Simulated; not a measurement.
# SiH4 (triplet): correlated methods under varied settings at distance Si1–H2 = 2.393 Å

Aim: run SiH4 (triplet) at one geometry under a spread of methods and options, and see what each costs and gives.

Computed with an electronic-structure code, Gaussian basis. Level: the settings change from run to run.

19 further runs of the same task are left out: 12 that didn't finish, 7 set aside as unsound or not needed.

## (1) What is computed

The geometry derives from a PBE0/def2-TZVP stationary point (not a proven minimum). One bond is set to the value named and the two fragments are kept rigid.

5 atoms, charge 0, spin multiplicity 3.

Atoms are counted from 1 here; the program's logs count them from 0.

Bond lengths: Si1–H3 1.529 Å, Si1–H4 1.529 Å, Si1–H5 1.529 Å. Angles: H3–Si1–H4 180.0°, H3–Si1–H5 90.0°, H4–Si1–H5 90.0°.

## (2) NEVPT4(SD)(6,4)/6-31G

Contents of in.yaml:

```yaml
crystal:
  periodic: [false, false, false]
  atoms:
    - {symbol: Si, position_ang: [0.000204, -0.019233, -0.019099]}
    - {symbol: H, position_ang: [-0.017830, 1.678708, 1.667057]}
    - {symbol: H, position_ang: [-0.016293, -1.096865, 1.065888]}
    - {symbol: H, position_ang: [0.016701, 1.058399, -1.104086]}
    - {symbol: H, position_ang: [0.011729, -1.104340, -1.096675]}
basis:
  gaussian: {orbitals: 6-31G}
magnetization: {spin_polarized: false, initial_magnetization: 2}
correlation: {method: fic_nevpt4_sd, electrons: all, active_space: {window: {electrons: 6, orbitals: 4}}}
scf: {lower_state_search: off}
```

The run is started by

```console
$ dft run in.yaml --threads 1 --pin off --events-out ev --progress --plain --max-ram 2393MiB
```

Log:

```text
Functional definition: HF
  name "HF"
  cite "Fock, Z. Phys. 61, 126 (1930) doi:10.1007/BF01340294"
  parent pbe
  exchange = exact_x
  correlation = 0
these checks for a lower state are left out or cut short: stability, starts, cluster_reference, orbital_swaps, neighbouring_geometries, increment
268 factors; integrals over basis functions are off by at most 2.1e-4 eV
mean field evaluation 1: about -7917.0777 eV, gradient 7.9e0 eV
mean field evaluation 2: about -7917.0797 eV, gradient 7.9e0 eV
mean field evaluation 4: about -7918.2363 eV, gradient 1.3e0 eV
mean field evaluation 8: about -7918.2503 eV, gradient 1.5e-3 eV
mean field -7918.25026145 eV, -290.9903299257 hartree, gradient 1.7e-6 eV, S^2 2.000000; 0 other end points of the search recorded, 0 dependent functions left out
reference -7918.25026145 eV, -290.9903299257 hartree; 10, 8 occupied and 11, 13 virtual orbitals, 268 factors
state -7918.25026145 eV, -290.9903299257 hartree
state -7918.25026145 eV, -290.9903299257 hartree; corrected -7920.46750176 eV, -291.0718120040 hartree
WARN: 2 active orbitals are nearly empty or full. The corrections depend on them more than the energy does, and are more stable in an active space without them
Total energy: -7920.46750176 eV, -291.0718120040 hartree
Checks for a lower state left out: stability, starts, cluster_reference, orbital_swaps, neighbouring_geometries, increment
```

Wall time 0.51 s (1 thread of Arm Neoverse V1, shared host).

From the report: 4 determinants; active occupations 2.00, 2.00, 1.00, 1.00. The report marks this result as in doubt.

## (3) CASCI(4,3)/cc-pVDZ

Changes to in.yaml since step 2:

```diff
@@ -9,5 +9,5 @@
 basis:
-  gaussian: {orbitals: 6-31G}
+  gaussian: {orbitals: cc-pVDZ, fitting: {mean_field: def2-universal-jkfit}}
 magnetization: {spin_polarized: false, initial_magnetization: 2}
-correlation: {method: fic_nevpt4_sd, electrons: all, active_space: {window: {electrons: 6, orbitals: 4}}}
-scf: {lower_state_search: off}
+correlation: {active_space: {window: {electrons: 4, orbitals: 3}, fixed_orbitals: true, states: [{multiplicity: 3, weights: [1, 0.5]}]}}
+accuracy: high
```

The command is unchanged.

Log:

```text
Functional definition: HF
  name "HF"
  cite "Fock, Z. Phys. 61, 126 (1930) doi:10.1007/BF01340294"
  parent pbe
  exchange = exact_x
  correlation = 0
200 factors; integrals over basis functions are off by at most 5.7e-1 eV
mean field evaluation 1: about -7918.3188 eV, gradient 8.8e0 eV
mean field evaluation 2: about -7919.2549 eV, gradient 3.6e0 eV
mean field evaluation 4: about -7919.6166 eV, gradient 3.7e-1 eV
mean field evaluation 8: about -7918.7181 eV, gradient 5.2e0 eV
mean field evaluation 16: about -7919.6193 eV, gradient 2.6e-8 eV
mean field -7919.61933196 eV, -291.0406423387 hartree, gradient 2.6e-8 eV, S^2 2.000000; 2 other end points of the search recorded, 0 dependent functions left out
reference -7919.61933196 eV, -291.0406423387 hartree; 10, 8 occupied and 28, 30 virtual orbitals, 200 factors
state -7919.61933196 eV, -291.0406423387 hartree
state -7914.28582817 eV, -290.8446396897 hartree
Total energy: -7917.84149736 eV, -290.9753081224 hartree
```

Wall time 0.15 s (1 thread of Arm Neoverse V1, shared host).

From the report: 4 determinants; active occupations (of the averaged states) 1.67, 1.33, 1.00.

## (4) CCSDT on UHF/6-31G

Contents of in.yaml:

```yaml
crystal:
  periodic: [false, false, false]
  atoms:
    - {symbol: Si, position_ang: [0.000204, -0.019233, -0.019099]}
    - {symbol: H, position_ang: [-0.017830, 1.678708, 1.667057]}
    - {symbol: H, position_ang: [-0.016293, -1.096865, 1.065888]}
    - {symbol: H, position_ang: [0.016701, 1.058399, -1.104086]}
    - {symbol: H, position_ang: [0.011729, -1.104340, -1.096675]}
basis:
  gaussian: {orbitals: 6-31G}
magnetization: {spin_polarized: true, initial_magnetization: 2}
correlation: {method: ccsdt, electrons: valence, diis_vectors: 2}
```

Launched as before.

Log (excerpt; [...] marks lines left out):

```text
Functional definition: HF
  name "HF"
  cite "Fock, Z. Phys. 61, 126 (1930) doi:10.1007/BF01340294"
  parent pbe
[...]
457 factors; integrals over basis functions are off by at most 5.1e-8 eV
[...]
mean field -7918.31735947 eV, -290.9927957323 hartree, gradient 1.8e-6 eV, S^2 2.015593; 1 other end points of the search recorded, 0 dependent functions left out
determinant -7918.31735947 eV, -290.9927957323 hartree, with singles and doubles -7920.53667006 eV, -291.0743538923 hartree
determinant -7916.34892360 eV, -290.9204570484 hartree, with singles and doubles -7918.24930676 eV, -290.9902948414 hartree
5 core orbitals not correlated: weight in the atoms' cores, before any rotation towards them, 1.000 or more for the frozen orbitals, at most 0.000 for the correlated occupied ones
reference -7918.31735947 eV, -290.9927957323 hartree; 5, 3 occupied and 11, 13 virtual orbitals, 457 factors
second order -1.48191071 eV of doubles, -0.00000000 eV of singles
cycle   1  -1.91022378 eV  change   -4.3e-1 eV  update   6.5e-2
[...]
cycle  34  -2.26203768 eV  change    4.8e-7 eV  update   3.4e-7
Total energy: -7920.57939715 eV, -291.0759240838 hartree
```

Wall time 1.6 s (1 thread of Arm Neoverse V1, shared host).

From the report: ⟨S²⟩ of the determinant 2.016 (pure triplet: 2.00); correlation -2.2620 eV; T1 0.023; largest double amplitude 0.08.

## (5) CCSD on ROHF/6-31++G**

Changes to in.yaml since step 4:

```diff
@@ -9,4 +9,6 @@
 basis:
-  gaussian: {orbitals: 6-31G}
-magnetization: {spin_polarized: true, initial_magnetization: 2}
-correlation: {method: ccsdt, electrons: valence, diis_vectors: 2}
+  gaussian: {orbitals: "6-31++G**"}
+magnetization: {spin_polarized: false, initial_magnetization: 2}
+hamiltonian: {pseudopotentials: {relativity: scalar}}
+correlation: {method: ccsd, electrons: outside_noble_gas}
+scf: {omitted_lower_state_checks: [cluster_reference]}
```

The command is unchanged.

Log (excerpt; [...] marks lines left out):

```text
Functional definition: HF
  name "HF"
  cite "Fock, Z. Phys. 61, 126 (1930) doi:10.1007/BF01340294"
  parent pbe
[...]
416 factors; integrals over basis functions are off by at most 2.0e-3 eV
[...]
mean field -7934.00431020 eV, -291.5692805385 hartree, gradient 6.2e-7 eV, S^2 2.000000; 2 other end points of the search recorded, 0 dependent functions left out
5 core orbitals not correlated: weight in the atoms' cores, before any rotation towards them, 1.000 or more for the frozen orbitals, at most 0.000 for the correlated occupied ones
reference -7934.00431020 eV, -291.5692805385 hartree; 5, 3 occupied and 37, 39 virtual orbitals, 416 factors
second order -2.67597771 eV of doubles, -0.05227576 eV of singles
cycle   1  -3.22560945 eV  change   -5.0e-1 eV  update   6.3e-2
[...]
cycle  14  -3.48522293 eV  change    7.1e-6 eV  update   2.5e-6
Total energy: -7937.48953313 eV, -291.6973601188 hartree
Relativity: scalar
Checks for a lower state left out: cluster_reference
```

Wall time 0.72 s (1 thread of Arm Neoverse V1, shared host).

From the report: correlation -3.4852 eV; T1 0.026; largest double amplitude 0.05.

## (6) CCSDT(Q) on ROHF/6-31G

Changes to in.yaml since step 5:

```diff
@@ -9,6 +9,5 @@
 basis:
-  gaussian: {orbitals: "6-31++G**"}
+  gaussian: {orbitals: 6-31G}
 magnetization: {spin_polarized: false, initial_magnetization: 2}
-hamiltonian: {pseudopotentials: {relativity: scalar}}
-correlation: {method: ccsd, electrons: outside_noble_gas}
-scf: {omitted_lower_state_checks: [cluster_reference]}
+correlation: {method: ccsdt_q, electrons: outside_noble_gas}
+accuracy: high
```

The command is unchanged.

Log (excerpt; [...] marks lines left out):

```text
Functional definition: HF
  name "HF"
  cite "Fock, Z. Phys. 61, 126 (1930) doi:10.1007/BF01340294"
  parent pbe
[...]
469 factors; integrals over basis functions are off by at most 3.2e-9 eV
[...]
mean field -7918.25039998 eV, -290.9903350163 hartree, gradient 1.7e-8 eV, S^2 2.000000; 1 other end points of the search recorded, 0 dependent functions left out
determinant -7918.25039998 eV, -290.9903350163 hartree, with singles and doubles -7920.53791943 eV, -291.0743998057 hartree
determinant -7916.16756330 eV, -290.9137921801 hartree, with singles and doubles -7918.24544988 eV, -290.9901531035 hartree
5 core orbitals not correlated: weight in the atoms' cores, before any rotation towards them, 1.000 or more for the frozen orbitals, at most 0.000 for the correlated occupied ones
reference -7918.25039998 eV, -290.9903350163 hartree; 5, 3 occupied and 11, 13 virtual orbitals, 469 factors
second order -1.50602552 eV of doubles, -0.03695938 eV of singles
cycle   1  -1.98554449 eV  change   -4.4e-1 eV  update   6.6e-2
[...]
cycle  29  -2.32902162 eV  change   2.7e-10 eV  update  3.9e-10
perturbative correction -0.00082232 eV, -0.0000302196 hartree
Total energy: -7920.58024392 eV, -291.0759552018 hartree
```

Run time: 3.2 s. Hardware: 1 thread of Arm Neoverse V1, shared host.

From the report: correlation -2.3298 eV; T1 0.022; largest double amplitude 0.08.

## (7) NEVPT2(2,3)/6-31G

Changes to in.yaml since step 6:

```diff
@@ -11,3 +11,2 @@
 magnetization: {spin_polarized: false, initial_magnetization: 2}
-correlation: {method: ccsdt_q, electrons: outside_noble_gas}
-accuracy: high
+correlation: {method: sc_nevpt2, electrons: valence, active_space: {window: {electrons: 2, orbitals: 3}}}
```

Same command.

Log:

```text
Functional definition: HF
  name "HF"
  cite "Fock, Z. Phys. 61, 126 (1930) doi:10.1007/BF01340294"
  parent pbe
  exchange = exact_x
  correlation = 0
268 factors; integrals over basis functions are off by at most 2.1e-4 eV
mean field evaluation 1: about -7917.0777 eV, gradient 7.9e0 eV
mean field evaluation 2: about -7917.0797 eV, gradient 7.9e0 eV
mean field evaluation 4: about -7918.2363 eV, gradient 1.3e0 eV
mean field evaluation 8: about -7918.2503 eV, gradient 1.5e-3 eV
mean field -7918.25026145 eV, -290.9903299257 hartree, gradient 1.7e-6 eV, S^2 2.000000; 0 other end points of the search recorded, 0 dependent functions left out
reference -7918.25026145 eV, -290.9903299257 hartree; 10, 8 occupied and 11, 13 virtual orbitals, 268 factors
state -7918.25026145 eV, -290.9903299257 hartree
state -7918.25026145 eV, -290.9903299257 hartree; corrected -7919.77053037 eV, -291.0461987780 hartree
WARN: 1 active orbitals are nearly empty or full. The corrections depend on them more than the energy does, and are more stable in an active space without them
Total energy: -7919.77053037 eV, -291.0461987780 hartree
```

It took 0.27 s on 1 thread of Arm Neoverse V1, shared host.

From the report: 4 determinants; active occupations 1.00, 1.00, 0.00. The report marks this result as in doubt.

## (8) CASCI(4,4)/6-31G

Changes to in.yaml since step 7:

```diff
@@ -11,2 +11,2 @@
 magnetization: {spin_polarized: false, initial_magnetization: 2}
-correlation: {method: sc_nevpt2, electrons: valence, active_space: {window: {electrons: 2, orbitals: 3}}}
+correlation: {active_space: {window: {electrons: 4, orbitals: 4}, fixed_orbitals: true}}
```

The command is unchanged.

Log:

```text
Functional definition: HF
  name "HF"
  cite "Fock, Z. Phys. 61, 126 (1930) doi:10.1007/BF01340294"
  parent pbe
  exchange = exact_x
  correlation = 0
268 factors; integrals over basis functions are off by at most 2.1e-4 eV
mean field evaluation 1: about -7917.0777 eV, gradient 7.9e0 eV
mean field evaluation 2: about -7917.0797 eV, gradient 7.9e0 eV
mean field evaluation 4: about -7918.2363 eV, gradient 1.3e0 eV
mean field evaluation 8: about -7918.2503 eV, gradient 1.5e-3 eV
mean field -7918.25026145 eV, -290.9903299257 hartree, gradient 1.7e-6 eV, S^2 2.000000; 0 other end points of the search recorded, 0 dependent functions left out
reference -7918.25026145 eV, -290.9903299257 hartree; 10, 8 occupied and 11, 13 virtual orbitals, 268 factors
state -7918.31901436 eV, -290.9928565482 hartree
Total energy: -7918.31901436 eV, -290.9928565482 hartree
```

Wall time 0.12 s (1 thread of Arm Neoverse V1, shared host).

From the report: 18 determinants; active occupations 1.99, 1.00, 1.00, 0.01.

## (9) CCSD(T)/def2-mTZVP

Changes to in.yaml since step 8:

```diff
@@ -9,4 +9,5 @@
 basis:
-  gaussian: {orbitals: 6-31G}
+  gaussian: {orbitals: def2-mTZVP}
 magnetization: {spin_polarized: false, initial_magnetization: 2}
-correlation: {active_space: {window: {electrons: 4, orbitals: 4}, fixed_orbitals: true}}
+hamiltonian: {xc: {name: PBE}}
+correlation: {method: ccsd_t, electrons: all}
```

Launched as before.

Log (excerpt; [...] marks lines left out):

```text
Functional definition: PBE
  name "PBE"
  cite "Perdew, Burke & Ernzerhof, Phys. Rev. Lett. 77, 3865 (1996) doi:10.1103/PhysRevLett.77.3865"
  parent pbe
[...]
329 factors; integrals over basis functions are off by at most 7.7e-4 eV
[...]
mean field -7932.56446980 eV, -291.5163673799 hartree, gradient 1.5e-6 eV, S^2 2.000000; 0 other end points of the search recorded, 0 dependent functions left out
[...]
reference -7918.92944687 eV, -291.0152895295 hartree; 10, 8 occupied and 24, 26 virtual orbitals, 329 factors
second order -3.40846453 eV of doubles, -0.45882300 eV of singles
cycle   1  -4.23538120 eV  change   -3.7e-1 eV  update   6.7e-2
[...]
cycle  10  -4.51280592 eV  change    4.4e-6 eV  update   1.3e-5
perturbative correction -0.11014147 eV, -0.0040476245 hartree
Total energy: -7923.55239427 eV, -291.1851797128 hartree
```

It took 1.4 s on 1 thread of Arm Neoverse V1, shared host.

From the report: correlation -4.6229 eV; T1 0.027; largest double amplitude 0.07. The orbitals are Kohn-Sham ones, so correlation energy and T1 don't compare with those on Hartree-Fock orbitals.

## (10) CASSCF(4,10)/6-31G

Changes to in.yaml since step 9:

```diff
@@ -9,5 +9,6 @@
 basis:
-  gaussian: {orbitals: def2-mTZVP}
+  gaussian: {orbitals: 6-31G}
 magnetization: {spin_polarized: false, initial_magnetization: 2}
-hamiltonian: {xc: {name: PBE}}
-correlation: {method: ccsd_t, electrons: all}
+hamiltonian: {pseudopotentials: {relativity: none}}
+correlation: {active_space: {window: {electrons: 4, orbitals: 10}}}
+accuracy: high
```

Launched as before.

Log:

```text
Functional definition: HF
  name "HF"
  cite "Fock, Z. Phys. 61, 126 (1930) doi:10.1007/BF01340294"
  parent pbe
  exchange = exact_x
  correlation = 0
469 factors; integrals over basis functions are off by at most 3.2e-9 eV
mean field evaluation 1: about -7917.0772 eV, gradient 7.9e0 eV
mean field evaluation 2: about -7917.0798 eV, gradient 7.9e0 eV
mean field evaluation 4: about -7918.2365 eV, gradient 1.3e0 eV
mean field evaluation 8: about -7918.2504 eV, gradient 1.5e-3 eV
mean field -7918.25039998 eV, -290.9903350163 hartree, gradient 1.7e-8 eV, S^2 2.000000; 0 other end points of the search recorded, 0 dependent functions left out
reference -7918.25039998 eV, -290.9903350163 hartree; 10, 8 occupied and 11, 13 virtual orbitals, 469 factors
state -7919.02529211 eV, -291.0188117769 hartree
Total energy: -7919.02529211 eV, -291.0188117769 hartree
```

Wall time 8 s (1 thread of Arm Neoverse V1, shared host).

From the report: 2,025 determinants; active occupations 1.95, 1.00, 1.00, 0.05, 0.00, 0.00, 0.00, 0.00, 0.00, 0.00.

## (11) The runs in one table


| level | correlated | functions | energy (eV) | from FCI (meV) | time |
| --- | --- | --- | --- | --- | --- |
| NEVPT4(SD)(6,4)/6-31G † | all | 21 | -7920.4675 |  | 0.51 s |
| CASCI(4,3)/cc-pVDZ (mean of several states) |  | 38 | -7917.8415 |  | 0.15 s |
| CCSDT on UHF/6-31G | valence | 21 | -7920.5794 | 0.8 | 1.6 s |
| CCSD on ROHF/6-31++G** (relativity set) | outside noble gas | 47 | -7937.4895 |  | 0.72 s |
| CCSDT(Q) on ROHF/6-31G | outside noble gas | 21 | -7920.5802 | 0.0 | 3.2 s |
| NEVPT2(2,3)/6-31G † | valence | 21 | -7919.7705 |  | 0.27 s |
| CASCI(4,4)/6-31G |  | 21 | -7918.3190 | 2261.2 | 0.12 s |
| CCSD(T)/def2-mTZVP (on PBE orbitals) | all | 34 | -7923.5524 |  | 1.4 s |
| CASSCF(4,10)/6-31G |  | 21 | -7919.0253 |  | 8 s |

## (12) Outcome

| quantity | value |
| --- | --- |
| runs | 9 |
| quickest | CASCI(4,4)/6-31G, 0.12 s |
| slowest | CASSCF(4,10)/6-31G, 8 s |

What this shows: Total energies in different bases, with other cores or another treatment of relativity can't be set against each other. CASSCF(4,10)/6-31G took 67 times as long as CASCI(4,4)/6-31G; the jobs differ in more than the method. Among the correlated runs with a miss given, it spans -0 to +1 meV. Hartree-Fock, CASSCF and CASCI lack dynamic correlation by design.
